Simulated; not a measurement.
# LiH2+ (singlet): B3LYP, wB97X-V, wB97M-V over a scan of the scale of all distances, cc-pVQZ, part 3 of 3

Gaussian basis; cc-pVQZ, all electrons in the functionals. The steps go on from the part before.

**21. wB97M-V, 1.295**

Contents of in.yaml:

```yaml
crystal:
  periodic: [false, false, false]
  atoms:
    - {symbol: Li, position_ang: [0.000000, 0.000000, -0.569453]}
    - {symbol: H, position_ang: [0.000000, 0.488367, 1.960717]}
    - {symbol: H, position_ang: [0.000000, -0.488367, 1.960717]}
basis:
  gaussian: {orbitals: cc-pVQZ}
total_charge: 1
hamiltonian: {xc: {name: wB97M-V}}
output: {orbitals: {seedname: orbitals}}
```

Run with:

```console
$ dft run in.yaml --threads 1 --pin off --events-out ev --progress --plain --max-ram 2393MiB
```

What it wrote:

```text
Functional definition: wB97M-V
  name "wB97M-V"
  cite "Mardirossian & Head-Gordon, J. Chem. Phys. 144, 214110 (2016) doi:10.1063/1.4952647"
  cite "Becke, J. Chem. Phys. 107, 8554 (1997) doi:10.1063/1.475007"
  cite "Vydrov & Van Voorhis, J. Chem. Phys. 133, 244103 (2010) doi:10.1063/1.3521275"
  # Of w^i u^j: cxij and so on, Table III.
  parameter omega = 0.3/bohr
  parameter cx = 0.15
  parameter cx01 = 1.007
  parameter cx10 = 0.259
  parameter css00 = 0.443
  parameter css04 = -1.437
  parameter css10 = -4.535
  parameter css20 = -3.390
  parameter css43 = 4.278
  parameter cos00 = 1.000
  parameter cos10 = 1.358
  parameter cos20 = 2.924
  parameter cos21 = -8.812
  parameter cos60 = -1.390
  parameter cos61 = 9.142
  parameter b = 6.0
  parameter c = 0.01
  gx(w, u) = 1 - cx + cx01*u + cx10*w
  gss(w, u) = css00 + css04*u^4 + css10*w + css20*w^2 + css43*w^4*u^3
  gos(w, u) = cos00 + cos10*w + (cos20 + cos21*u)*w^2 + (cos60 + cos61*u)*w^6
  exchange = spin_sum(e_x_unif_sr(omega)*gx(b97_w, b97_u_x)) + cx*exact_x_sr(omega) + exact_x_lr(omega)
  correlation = spin_sum(e_c_pw_mod_same_spin*gss(b97_w, b97_u_same))
      + integral(e_c_pw_mod_opposite_spin*gos(b97_w_opposite, b97_u_opposite)) + vv10(b, c)
284 factors; their error is unknown
153 factors; integrals over basis functions are off by at most 4.7e-5 eV
mean field evaluation 1: about -228.9914 eV, gradient 7.9e0 eV
mean field evaluation 2: about -229.2065 eV, gradient 8.2e-1 eV
mean field evaluation 4: about -229.2077 eV, gradient 8.4e-1 eV
mean field evaluation 8: about -229.2026 eV, gradient 1.5e-2 eV
mean field -229.20257865 eV, -8.4230394064 hartree, gradient 1.7e-5 eV, S^2 0.000000; 0 other end points of the search recorded, 0 dependent functions left out
reference -229.20261061 eV, -8.4230405808 hartree; 2, 2 occupied and 113, 113 virtual orbitals, 284 factors
Total energy: -229.20261061 eV, -8.4230405808 hartree
```

Run time: 2.3 s. Hardware: 1 thread of Intel Xeon at 2.60GHz, shared host.

From 1.000: +15.6 kcal/mol.

**22. wB97M-V, 1.490**

Contents of in.yaml:

```yaml
crystal:
  periodic: [false, false, false]
  atoms:
    - {symbol: Li, position_ang: [0.000000, 0.000000, -0.655200]}
    - {symbol: H, position_ang: [0.000000, 0.561904, 2.255960]}
    - {symbol: H, position_ang: [0.000000, -0.561904, 2.255960]}
basis:
  gaussian: {orbitals: cc-pVQZ}
total_charge: 1
hamiltonian: {xc: {name: wB97M-V}}
output: {forces: true, orbitals: {seedname: orbitals}}
```

The command is unchanged.

What it wrote:

```text
Functional definition: wB97M-V
  name "wB97M-V"
  cite "Mardirossian & Head-Gordon, J. Chem. Phys. 144, 214110 (2016) doi:10.1063/1.4952647"
  cite "Becke, J. Chem. Phys. 107, 8554 (1997) doi:10.1063/1.475007"
  cite "Vydrov & Van Voorhis, J. Chem. Phys. 133, 244103 (2010) doi:10.1063/1.3521275"
  # Of w^i u^j: cxij and so on, Table III.
  parameter omega = 0.3/bohr
  parameter cx = 0.15
  parameter cx01 = 1.007
  parameter cx10 = 0.259
  parameter css00 = 0.443
  parameter css04 = -1.437
  parameter css10 = -4.535
  parameter css20 = -3.390
  parameter css43 = 4.278
  parameter cos00 = 1.000
  parameter cos10 = 1.358
  parameter cos20 = 2.924
  parameter cos21 = -8.812
  parameter cos60 = -1.390
  parameter cos61 = 9.142
  parameter b = 6.0
  parameter c = 0.01
  gx(w, u) = 1 - cx + cx01*u + cx10*w
  gss(w, u) = css00 + css04*u^4 + css10*w + css20*w^2 + css43*w^4*u^3
  gos(w, u) = cos00 + cos10*w + (cos20 + cos21*u)*w^2 + (cos60 + cos61*u)*w^6
  exchange = spin_sum(e_x_unif_sr(omega)*gx(b97_w, b97_u_x)) + cx*exact_x_sr(omega) + exact_x_lr(omega)
  correlation = spin_sum(e_c_pw_mod_same_spin*gss(b97_w, b97_u_same))
      + integral(e_c_pw_mod_opposite_spin*gos(b97_w_opposite, b97_u_opposite)) + vv10(b, c)
284 factors; their error is unknown
153 factors; integrals over basis functions are off by at most 4.7e-5 eV
mean field evaluation 1: about -228.2754 eV, gradient 6.7e0 eV
mean field evaluation 2: about -228.4494 eV, gradient 7.7e-1 eV
mean field evaluation 4: about -228.4501 eV, gradient 8.0e-1 eV
mean field evaluation 8: about -228.4452 eV, gradient 1.6e-2 eV
mean field -228.44518836 eV, -8.3952058264 hartree, gradient 2.8e-5 eV, S^2 0.000000; 0 other end points of the search recorded, 0 dependent functions left out
the calculation of the forces begins
reference -228.44522374 eV, -8.3952071266 hartree; 2, 2 occupied and 113, 113 virtual orbitals, 284 factors
Total energy: -228.44522374 eV, -8.3952071266 hartree
Atom 0 at     0.000000     0.000000    -0.655200 Å, force    -0.000000    -0.000000     0.220131 eV/Å
Atom 1 at     0.000000     0.561904     2.255960 Å, force    -0.000000    -4.778200    -0.110066 eV/Å
Atom 2 at     0.000000    -0.561904     2.255960 Å, force     0.000000     4.778200    -0.110066 eV/Å
Dipole moment:     0.000000    -0.000000    -1.013253 e Å
```

Run time: 3 s. Hardware: 1 thread of Intel Xeon at 2.60GHz, shared host.

From 1.000: +33.1 kcal/mol.

**23. wB97M-V, 1.763**

Contents of in.yaml:

```yaml
crystal:
  periodic: [false, false, false]
  atoms:
    - {symbol: Li, position_ang: [0.000000, 0.000000, -0.775247]}
    - {symbol: H, position_ang: [0.000000, 0.664857, 2.669301]}
    - {symbol: H, position_ang: [0.000000, -0.664857, 2.669301]}
basis:
  gaussian: {orbitals: cc-pVQZ}
total_charge: 1
magnetization: {spin_polarized: true, initial_magnetization: 0}
hamiltonian: {xc: {name: wB97M-V}}
output: {forces: true, orbitals: {seedname: orbitals}}
```

Same command.

What it wrote:

```text
Functional definition: wB97M-V
  name "wB97M-V"
  cite "Mardirossian & Head-Gordon, J. Chem. Phys. 144, 214110 (2016) doi:10.1063/1.4952647"
  cite "Becke, J. Chem. Phys. 107, 8554 (1997) doi:10.1063/1.475007"
  cite "Vydrov & Van Voorhis, J. Chem. Phys. 133, 244103 (2010) doi:10.1063/1.3521275"
  # Of w^i u^j: cxij and so on, Table III.
  parameter omega = 0.3/bohr
  parameter cx = 0.15
  parameter cx01 = 1.007
  parameter cx10 = 0.259
  parameter css00 = 0.443
  parameter css04 = -1.437
  parameter css10 = -4.535
  parameter css20 = -3.390
  parameter css43 = 4.278
  parameter cos00 = 1.000
  parameter cos10 = 1.358
  parameter cos20 = 2.924
  parameter cos21 = -8.812
  parameter cos60 = -1.390
  parameter cos61 = 9.142
  parameter b = 6.0
  parameter c = 0.01
  gx(w, u) = 1 - cx + cx01*u + cx10*w
  gss(w, u) = css00 + css04*u^4 + css10*w + css20*w^2 + css43*w^4*u^3
  gos(w, u) = cos00 + cos10*w + (cos20 + cos21*u)*w^2 + (cos60 + cos61*u)*w^6
  exchange = spin_sum(e_x_unif_sr(omega)*gx(b97_w, b97_u_x)) + cx*exact_x_sr(omega) + exact_x_lr(omega)
  correlation = spin_sum(e_c_pw_mod_same_spin*gss(b97_w, b97_u_same))
      + integral(e_c_pw_mod_opposite_spin*gos(b97_w_opposite, b97_u_opposite)) + vv10(b, c)
284 factors; their error is unknown
153 factors; integrals over basis functions are off by at most 4.8e-5 eV
mean field evaluation 1: about -227.2248 eV, gradient 4.0e0 eV
mean field evaluation 2: about -227.3625 eV, gradient 5.2e-1 eV
mean field evaluation 4: about -227.3614 eV, gradient 5.3e-1 eV
mean field evaluation 8: about -227.3563 eV, gradient 1.5e-2 eV
mean field evaluation 16: about -227.3563 eV, gradient 2.1e-5 eV
mean field -227.35631930 eV, -8.3551906266 hartree, gradient 1.6e-5 eV, S^2 0.000000; 0 other end points of the search recorded, 0 dependent functions left out
the calculation of the forces begins
reference -227.35635905 eV, -8.3551920874 hartree; 2, 2 occupied and 113, 113 virtual orbitals, 284 factors
Total energy: -227.35635905 eV, -8.3551920874 hartree
Atom 0 at     0.000000     0.000000    -0.775247 Å, force     0.000000    -0.000000     0.147508 eV/Å
Atom 1 at     0.000000     0.664857     2.669301 Å, force     0.000000    -4.732309    -0.073754 eV/Å
Atom 2 at     0.000000    -0.664857     2.669301 Å, force    -0.000000     4.732309    -0.073754 eV/Å
Dipole moment:     0.000000     0.000000    -1.246431 e Å
```

Run time: 7 s. Hardware: 1 thread of Intel Xeon at 2.60GHz, shared host.

From the report: ⟨S²⟩ of the determinant 0.000 (pure singlet: 0.00).

From 1.000: +58.2 kcal/mol.

**24. wB97M-V, 2.038**

Contents of in.yaml:

```yaml
crystal:
  periodic: [false, false, false]
  atoms:
    - {symbol: Li, position_ang: [0.000000, 0.000000, -0.896173]}
    - {symbol: H, position_ang: [0.000000, 0.768564, 3.085669]}
    - {symbol: H, position_ang: [0.000000, -0.768564, 3.085669]}
basis:
  gaussian: {orbitals: cc-pVQZ}
total_charge: 1
magnetization: {spin_polarized: true, initial_magnetization: 0}
hamiltonian: {xc: {name: wB97M-V}}
output: {orbitals: {seedname: orbitals}}
```

Launched as before.

What it wrote:

```text
Functional definition: wB97M-V
  name "wB97M-V"
  cite "Mardirossian & Head-Gordon, J. Chem. Phys. 144, 214110 (2016) doi:10.1063/1.4952647"
  cite "Becke, J. Chem. Phys. 107, 8554 (1997) doi:10.1063/1.475007"
  cite "Vydrov & Van Voorhis, J. Chem. Phys. 133, 244103 (2010) doi:10.1063/1.3521275"
  # Of w^i u^j: cxij and so on, Table III.
  parameter omega = 0.3/bohr
  parameter cx = 0.15
  parameter cx01 = 1.007
  parameter cx10 = 0.259
  parameter css00 = 0.443
  parameter css04 = -1.437
  parameter css10 = -4.535
  parameter css20 = -3.390
  parameter css43 = 4.278
  parameter cos00 = 1.000
  parameter cos10 = 1.358
  parameter cos20 = 2.924
  parameter cos21 = -8.812
  parameter cos60 = -1.390
  parameter cos61 = 9.142
  parameter b = 6.0
  parameter c = 0.01
  gx(w, u) = 1 - cx + cx01*u + cx10*w
  gss(w, u) = css00 + css04*u^4 + css10*w + css20*w^2 + css43*w^4*u^3
  gos(w, u) = cos00 + cos10*w + (cos20 + cos21*u)*w^2 + (cos60 + cos61*u)*w^6
  exchange = spin_sum(e_x_unif_sr(omega)*gx(b97_w, b97_u_x)) + cx*exact_x_sr(omega) + exact_x_lr(omega)
  correlation = spin_sum(e_c_pw_mod_same_spin*gss(b97_w, b97_u_same))
      + integral(e_c_pw_mod_opposite_spin*gos(b97_w_opposite, b97_u_opposite)) + vv10(b, c)
284 factors; their error is unknown
153 factors; integrals over basis functions are off by at most 4.9e-5 eV
mean field evaluation 1: about -226.2465 eV, gradient 3.4e0 eV
mean field evaluation 2: about -226.3629 eV, gradient 5.0e-1 eV
mean field evaluation 4: about -226.3621 eV, gradient 5.2e-1 eV
mean field evaluation 8: about -226.3568 eV, gradient 1.9e-2 eV
mean field evaluation 16: about -226.3568 eV, gradient 1.4e-5 eV
mean field -226.35677474 eV, -8.3184580417 hartree, gradient 1.0e-6 eV, S^2 0.000000; 1 other end points of the search recorded, 0 dependent functions left out
reference -226.35681848 eV, -8.3184596491 hartree; 2, 2 occupied and 113, 113 virtual orbitals, 284 factors
Total energy: -226.35681848 eV, -8.3184596491 hartree
```

Wall time 7.5 s (1 thread of Intel Xeon at 2.60GHz, shared host).

From the report: ⟨S²⟩ of the determinant 0.000 (pure singlet: 0.00).

From 1.000: +81.2 kcal/mol.

**25. wB97M-V, 2.440**

Contents of in.yaml:

```yaml
crystal:
  periodic: [false, false, false]
  atoms:
    - {symbol: Li, position_ang: [0.000000, 0.000000, -1.072945]}
    - {symbol: H, position_ang: [0.000000, 0.920165, 3.694324]}
    - {symbol: H, position_ang: [0.000000, -0.920165, 3.694324]}
basis:
  gaussian: {orbitals: cc-pVQZ}
total_charge: 1
magnetization: {spin_polarized: true, initial_magnetization: 0}
hamiltonian: {xc: {name: wB97M-V}}
output: {forces: true, orbitals: {seedname: orbitals}}
```

The command is unchanged.

What it wrote:

```text
Functional definition: wB97M-V
  name "wB97M-V"
  cite "Mardirossian & Head-Gordon, J. Chem. Phys. 144, 214110 (2016) doi:10.1063/1.4952647"
  cite "Becke, J. Chem. Phys. 107, 8554 (1997) doi:10.1063/1.475007"
  cite "Vydrov & Van Voorhis, J. Chem. Phys. 133, 244103 (2010) doi:10.1063/1.3521275"
  # Of w^i u^j: cxij and so on, Table III.
  parameter omega = 0.3/bohr
  parameter cx = 0.15
  parameter cx01 = 1.007
  parameter cx10 = 0.259
  parameter css00 = 0.443
  parameter css04 = -1.437
  parameter css10 = -4.535
  parameter css20 = -3.390
  parameter css43 = 4.278
  parameter cos00 = 1.000
  parameter cos10 = 1.358
  parameter cos20 = 2.924
  parameter cos21 = -8.812
  parameter cos60 = -1.390
  parameter cos61 = 9.142
  parameter b = 6.0
  parameter c = 0.01
  gx(w, u) = 1 - cx + cx01*u + cx10*w
  gss(w, u) = css00 + css04*u^4 + css10*w + css20*w^2 + css43*w^4*u^3
  gos(w, u) = cos00 + cos10*w + (cos20 + cos21*u)*w^2 + (cos60 + cos61*u)*w^6
  exchange = spin_sum(e_x_unif_sr(omega)*gx(b97_w, b97_u_x)) + cx*exact_x_sr(omega) + exact_x_lr(omega)
  correlation = spin_sum(e_c_pw_mod_same_spin*gss(b97_w, b97_u_same))
      + integral(e_c_pw_mod_opposite_spin*gos(b97_w_opposite, b97_u_opposite)) + vv10(b, c)
284 factors; their error is unknown
153 factors; integrals over basis functions are off by at most 4.9e-5 eV
mean field evaluation 1: about -225.0464 eV, gradient 2.9e0 eV
mean field evaluation 2: about -225.1409 eV, gradient 4.7e-1 eV
mean field evaluation 4: about -225.1428 eV, gradient 4.9e-1 eV
mean field evaluation 8: about -225.1367 eV, gradient 3.0e-3 eV
mean field evaluation 16: about -225.1367 eV, gradient 6.2e-6 eV
mean field evaluation 32: about -225.4207 eV, gradient 5.0e-1 eV
mean field -225.43012957 eV, -8.2844044597 hartree, gradient 1.0e-5 eV, S^2 0.548453; 3 other end points of the search recorded, 0 dependent functions left out
the calculation of the forces begins
reference -225.43018131 eV, -8.2844063610 hartree; 2, 2 occupied and 113, 113 virtual orbitals, 284 factors
Total energy: -225.43018131 eV, -8.2844063610 hartree
Atom 0 at     0.000000     0.000000    -1.072945 Å, force    -0.000000     0.000000     0.032658 eV/Å
Atom 1 at     0.000000     0.920165     3.694324 Å, force    -0.000000    -1.795582    -0.016329 eV/Å
Atom 2 at     0.000000    -0.920165     3.694324 Å, force     0.000000     1.795582    -0.016329 eV/Å
Dipole moment:    -0.000000    -0.000000    -1.844496 e Å
```

Run time: 11 s. Hardware: 1 thread of Intel Xeon at 2.60GHz, shared host.

From the report: ⟨S²⟩ of the determinant 0.548 (pure singlet: 0.00). The determinant of wB97M-V (⟨S²⟩ 0.55) is far from a pure spin state, so its energy mixes those of several spin states; that is harmless only where they are near-degenerate.

From 1.000: +102.6 kcal/mol.

**26. The comparison**

It comes from earlier runs at the same points. Energies in kcal/mol, counted from 1.000; blanks weren't run or aren't comparable.

| level | 0.864 | 1.000 | 1.119 | 1.295 | 1.490 | 1.763 | 2.038 | 2.440 |
| --- | --- | --- | --- | --- | --- | --- | --- | --- |
| UCCSD(T) | 7.2 | 0.0 | 3.1 | 14.9 | 31.5 | 54.4 | 73.9 | 94.0 |
| B3LYP | 7.0 | 0.0 | 3.3 | 15.5 | 32.8 | 57.4 | 79.7 | 100.6 |
| wB97X-V | 7.3 | 0.0 | 3.2 | 15.4 | 33.0 | 58.5 | 82.2 | 103.1 |
| wB97M-V | 7.0 | 0.0 | 3.3 | 15.6 | 33.1 | 58.2 | 81.2 | 102.6 |

Largest miss and mean time a point (UCCSD(T) took 29 s a point; shared hosts):

| level | largest miss (kcal/mol) | where | time a point |
| --- | --- | --- | --- |
| B3LYP | +6.5 | 2.440 | 1.6 s |
| wB97X-V | +9.0 | 2.440 | 4.2 s |
| wB97M-V | +8.6 | 2.440 | 4.8 s |

**27. What came out**

The summary covers parts 1 to 3.

```
                  quantity                  value
span of the UCCSD(T) curve          94.0 kcal/mol
       largest miss, B3LYP  +6.5 kcal/mol (2.440)
     largest miss, wB97X-V  +9.0 kcal/mol (2.440)
     largest miss, wB97M-V  +8.6 kcal/mol (2.440)
```

In words: Of the functionals, B3LYP keep the smallest largest miss at the points compared (at most 6.5 kcal/mol) and wB97X-V strays most (9.0 kcal/mol, at 2.440). B3LYP, wB97X-V, wB97M-V clearly break the spin symmetry at some points (⟨S²⟩ up to 0.62 above the pure value), so energy there is bought with a mixed spin. Functionals and the yardstick converge differently with the basis, so part of each miss in cc-pVQZ is the basis. 
